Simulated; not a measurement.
**H₂O₂ (triplet): one geometry, many settings at distance O1–H3 along a hydrogen transfer = 1.040 Å**

Aim: run H₂O₂ (triplet) at one geometry under a spread of methods and options, and see what each costs and gives.

Computed with an electronic-structure code, Gaussian basis. Level: the settings change from run to run.

4 further runs of the same task are left out: 3 that didn't finish, 1 set aside as unsound or not needed.

### 1 The system

The geometry derives from fragments relaxed apart (PBE0/def2-TZVP) and kept rigid, so it is no stationary point. A hydrogen atom is moved between rigid fragments.

4 atoms, charge 0, spin multiplicity 3.

Atoms are counted from 1 here; the program's logs count them from 0.

Bond lengths: O1–H2 0.960 Å, O1–H3 1.040 Å. Angles: H2–O1–H3 105.1°.

Geometry (Å):

```xyz
4
charge 0, multiplicity 3
O    -1.20405   -0.02746    0.00000
H    -1.45336    0.89912    0.00000
H    -0.16405   -0.02746    0.00000
O     1.30595   -0.02746    0.00000
```

### 2 CASSCF(4,8)/6-31G

File in.yaml:

```yaml
crystal:
  periodic: [false, false, false]
  atoms:
    - {symbol: O, position_ang: [-1.204053, -0.027457, 0.000000]}
    - {symbol: H, position_ang: [-1.453362, 0.899119, 0.000000]}
    - {symbol: H, position_ang: [-0.164053, -0.027457, 0.000000]}
    - {symbol: O, position_ang: [1.305947, -0.027457, 0.000000]}
basis:
  gaussian: {orbitals: 6-31G, point_charges: [{charge: 1.00, position_ang: [3.993, -0.478, 0.261]}]}
magnetization: {spin_polarized: false, initial_magnetization: 2}
correlation: {active_space: {window: {electrons: 4, orbitals: 8}, states: [{multiplicity: 3, weights: [0.5, 0.5]}, {multiplicity: 5, weights: [1]}]}}
```

The run is started by

```console
$ dft run in.yaml --threads 1 --pin off --events-out ev --progress --plain --max-ram 2393MiB
```

What it wrote:

```text
Functional definition: HF
  name "HF"
  cite "Fock, Z. Phys. 61, 126 (1930) doi:10.1007/BF01340294"
  parent pbe
  exchange = exact_x
  correlation = 0
374 factors; integrals over basis functions are off by at most 2.6e-8 eV
mean field evaluation 1: about -4096.4244 eV, gradient 2.1e1 eV
mean field evaluation 2: about -4096.4246 eV, gradient 2.1e1 eV
mean field evaluation 4: about -4100.5212 eV, gradient 1.4e1 eV
mean field evaluation 8: about -4101.3649 eV, gradient 2.9e-1 eV
mean field evaluation 16: about -4101.3671 eV, gradient 5.1e-3 eV
mean field evaluation 32: about -4101.5417 eV, gradient 4.1e-1 eV
mean field evaluation 64: about -4101.0804 eV, gradient 7.7e0 eV
mean field evaluation 96: about -4101.3673 eV, gradient 1.6e-2 eV
mean field evaluation 128: about -4101.5895 eV, gradient 9.1e-2 eV
mean field -4101.59133041 eV, -150.7307012342 hartree, gradient 1.4e-6 eV, S^2 2.000000; 11 other end points of the search recorded, 0 dependent functions left out
reference -4101.59133041 eV, -150.7307012342 hartree; 10, 8 occupied and 12, 14 virtual orbitals, 374 factors
state -4101.19739605 eV, -150.7162244132 hartree
state -4099.74625041 eV, -150.6628957949 hartree
state -4094.28151933 eV, -150.4620706316 hartree
Total energy: -4097.37667128 eV, -150.5758153678 hartree
```

It took 3.5 s on 1 thread of Arm Neoverse V2, shared host.

From the report: 784 determinants; active occupations (of the averaged states) 1.24, 1.24, 1.00, 0.50, 0.01, 0.01, 0.00, 0.00.

### 3 NEVPT2(8,5)/STO-3G

File in.yaml:

```yaml
crystal:
  periodic: [false, false, false]
  atoms:
    - {symbol: O, position_ang: [-1.204053, -0.027457, 0.000000]}
    - {symbol: H, position_ang: [-1.453362, 0.899119, 0.000000]}
    - {symbol: H, position_ang: [-0.164053, -0.027457, 0.000000]}
    - {symbol: O, position_ang: [1.305947, -0.027457, 0.000000]}
basis:
  gaussian: {orbitals: STO-3G}
magnetization: {spin_polarized: false, initial_magnetization: 2}
correlation: {method: sc_nevpt2, electrons: valence, active_space: {window: {electrons: 8, orbitals: 5}, states: [{multiplicity: 3, weights: [0.5, 0.5, 0.5]}], root: 0}}
output: {forces: true}
```

Same command.

What it wrote, cut to the lines that bear on the results:

```text
Functional definition: HF
  name "HF"
  cite "Fock, Z. Phys. 61, 126 (1930) doi:10.1007/BF01340294"
  parent pbe
[...]
179 factors; integrals over basis functions are off by at most 5.2e-8 eV
[...]
mean field -4047.79908986 eV, -148.7538728555 hartree, gradient 8.1e-7 eV, S^2 2.000000; 7 other end points of the search recorded, 0 dependent functions left out
reference -4047.79908986 eV, -148.7538728555 hartree; 10, 8 occupied and 2, 4 virtual orbitals, 179 factors
state -4047.78931299 eV, -148.7535135621 hartree
state -4047.59799897 eV, -148.7464829017 hartree
state -4047.59246944 eV, -148.7462796951 hartree
state -4047.78931299 eV, -148.7535135621 hartree; corrected -4048.78264538 eV, -148.7900178543 hartree
state -4047.59799897 eV, -148.7464829017 hartree; corrected -4048.63478701 eV, -148.7845841593 hartree
state -4047.59246944 eV, -148.7462796951 hartree; corrected -4048.62936305 eV, -148.7843848325 hartree
WARN: 2 active orbitals are nearly empty or full. The corrections depend on them more than the energy does, and are more stable in an active space without them
[...]
Total energy: -4048.78264538 eV, -148.7900178543 hartree
Atom 0 at    -1.204053    -0.027457     0.000000 Å, force     1.556808    -3.837691    -0.000000 eV/Å
Atom 1 at    -1.453362     0.899119     0.000000 Å, force    -0.131388     3.160379    -0.000000 eV/Å
Atom 2 at    -0.164053    -0.027457     0.000000 Å, force    -3.743053     0.703323     0.000000 eV/Å
Atom 3 at     1.305947    -0.027457     0.000000 Å, force     2.317633    -0.026010     0.000000 eV/Å
Dipole moment:     0.456988     0.233746    -0.000000 e Å
```

Wall time 0.18 s (1 thread of Arm Neoverse V2, shared host).

From the report: 12 determinants; active occupations (of the averaged states) 2.00, 2.00, 1.33, 1.33, 1.33. The report marks this result as in doubt.

### 4 BCCD/cc-pVDZ

File in.yaml:

```yaml
crystal:
  periodic: [false, false, false]
  atoms:
    - {symbol: O, position_ang: [-1.204053, -0.027457, 0.000000]}
    - {symbol: H, position_ang: [-1.453362, 0.899119, 0.000000]}
    - {symbol: H, position_ang: [-0.164053, -0.027457, 0.000000]}
    - {symbol: O, position_ang: [1.305947, -0.027457, 0.000000]}
basis:
  gaussian: {orbitals: cc-pVDZ}
magnetization: {spin_polarized: true, initial_magnetization: 2}
hamiltonian: {xc: {name: PBE0}}
correlation: {method: bccd, electrons: outside_noble_gas}
output: {forces: true}
```

Same command.

What it wrote, cut to the lines that bear on the results:

```text
Functional definition: PBE0
  name "PBE0"
  cite "Adamo & Barone, J. Chem. Phys. 110, 6158 (1999) doi:10.1063/1.478522"
  cite "Perdew, Burke & Ernzerhof, Phys. Rev. Lett. 77, 3865 (1996) doi:10.1103/PhysRevLett.77.3865"
  parent pbe
[...]
343 factors; integrals over basis functions are off by at most 1.4e-3 eV
[...]
mean field -4117.74497088 eV, -151.3243365719 hartree, gradient 2.3e-6 eV, S^2 2.005597; 7 other end points of the search recorded, 0 dependent functions left out
2 core orbitals not correlated: weight in the atoms' cores, before any rotation towards them, 1.000 or more for the frozen orbitals, at most 0.000 for the correlated occupied ones
reference -4102.71092153 eV, -150.7718454489 hartree; 8, 6 occupied and 28, 30 virtual orbitals, 343 factors
second order -8.99787641 eV of doubles, -0.30408528 eV of singles
cycle   1  -9.38299060 eV  change   -8.1e-2 eV  update   7.6e-2
[...]
cycle  51  -9.68529888 eV  change    2.8e-8 eV  update   1.9e-8
[...]
Total energy: -4112.39622041 eV, -151.1277736179 hartree
Atom 0 at    -1.204053    -0.027457     0.000000 Å, force     2.089643    -0.357275     0.000000 eV/Å
Atom 1 at    -1.453362     0.899119     0.000000 Å, force     0.042530     0.248372     0.000000 eV/Å
Atom 2 at    -0.164053    -0.027457     0.000000 Å, force    -4.210623     0.117019    -0.000000 eV/Å
Atom 3 at     1.305947    -0.027457     0.000000 Å, force     2.078450    -0.008116     0.000000 eV/Å
Dipole moment:     0.479672     0.296042    -0.000000 e Å
```

It took 14 s on 1 thread of Arm Neoverse V2, shared host.

From the report: ⟨S²⟩ of the determinant 2.006 (pure triplet: 2.00); correlation -9.6853 eV; largest double amplitude 0.04.

### 5 BCCD(T) on ROHF/def2-SVP

in.yaml, as its differences from that of step 4:

```diff
@@ -8,6 +8,5 @@
 basis:
-  gaussian: {orbitals: cc-pVDZ}
-magnetization: {spin_polarized: true, initial_magnetization: 2}
-hamiltonian: {xc: {name: PBE0}}
-correlation: {method: bccd, electrons: outside_noble_gas}
+  gaussian: {orbitals: def2-SVP}
+magnetization: {spin_polarized: false, initial_magnetization: 2}
+correlation: {method: bccd_t, electrons: all, diis_vectors: 4}
 output: {forces: true}
```

Launched as before.

What it wrote, cut to the lines that bear on the results:

```text
Functional definition: HF
  name "HF"
  cite "Fock, Z. Phys. 61, 126 (1930) doi:10.1007/BF01340294"
  parent pbe
[...]
359 factors; integrals over basis functions are off by at most 1.5e-3 eV
[...]
mean field -4099.40657934 eV, -150.6504131130 hartree, gradient 5.7e-6 eV, S^2 2.000000; 11 other end points of the search recorded, 0 dependent functions left out
[...]
determinant -4099.40657934 eV, -150.6504131130 hartree, with singles and doubles -4108.73341128 eV, -150.9931678651 hartree
determinant -4099.25239258 eV, -150.6447468543 hartree, with singles and doubles -4108.70258794 eV, -150.9920351281 hartree
determinant -4099.23219438 eV, -150.6440045840 hartree, with singles and doubles -4108.67649305 eV, -150.9910761585 hartree
determinant -4096.24197641 eV, -150.5341161006 hartree, with singles and doubles -4105.64313741 eV, -150.8796023949 hartree
[...]
determinant -4099.23219438 eV, -150.6440045840 hartree, with singles and doubles -4108.67795694 eV, -150.9911299557 hartree
[...]
reference -4099.40657934 eV, -150.6504131130 hartree; 10, 8 occupied and 28, 30 virtual orbitals, 359 factors
second order -8.56578750 eV of doubles, -0.10881699 eV of singles
cycle   1  -9.32926197 eV  change    1.3e-3 eV  update   8.5e-3
[...]
cycle  33  -9.32179098 eV  change    9.8e-8 eV  update   7.7e-8
perturbative correction -0.13788516 eV, -0.0050671863 hartree
[...]
Total energy: -4108.86625548 eV, -150.9980497994 hartree
Atom 0 at    -1.204053    -0.027457     0.000000 Å, force     2.189899    -0.186252    -0.000000 eV/Å
Atom 1 at    -1.453362     0.899119     0.000000 Å, force     0.019480     0.177122    -0.000000 eV/Å
Atom 2 at    -0.164053    -0.027457     0.000000 Å, force    -4.080320    -0.026728     0.000000 eV/Å
Atom 3 at     1.305947    -0.027457     0.000000 Å, force     1.870940     0.035858    -0.000000 eV/Å
Dipole moment:     0.454266     0.304088     0.000000 e Å
```

Wall time 17 s (1 thread of Arm Neoverse V2, shared host).

From the report: correlation -9.4597 eV; largest double amplitude 0.04.

### 6 The runs in one table

Where basis and cores are those of an earlier UCCSDT(Q)/cc-pVDZ run (-4112.5855 eV), and the state is the same kind, the miss against it is given. † marks a result that the program doubts.

```csv
level,correlated,functions,energy (eV),from UCCSDT(Q) (meV),time
"CASSCF(4,8)/6-31G (mean of several states, beside a point charge)",,22,-4097.3767,,3.5 s
"NEVPT2(8,5)/STO-3G (lowest root of an average) †",valence,12,-4048.7826,,0.18 s
BCCD/cc-pVDZ (on PBE0 orbitals),outside noble gas,38,-4112.3962,189.3,14 s
BCCD(T) on ROHF/def2-SVP,all,38,-4108.8663,,17 s
```

### 7 Results

| quantity | value |
| --- | --- |
| runs | 4 |
| quickest | NEVPT2(8,5)/STO-3G (lowest root of an average) †, 0.18 s |
| slowest | BCCD(T) on ROHF/def2-SVP, 17 s |

**Reading.** Total energies in different bases, with other cores or another treatment of relativity can't be set against each other. BCCD(T) on ROHF/def2-SVP took 92 times as long as NEVPT2(8,5)/STO-3G (lowest root of an average) †; the jobs differ in more than the method. Cores frozen from Kohn-Sham orbitals shift the total energy.
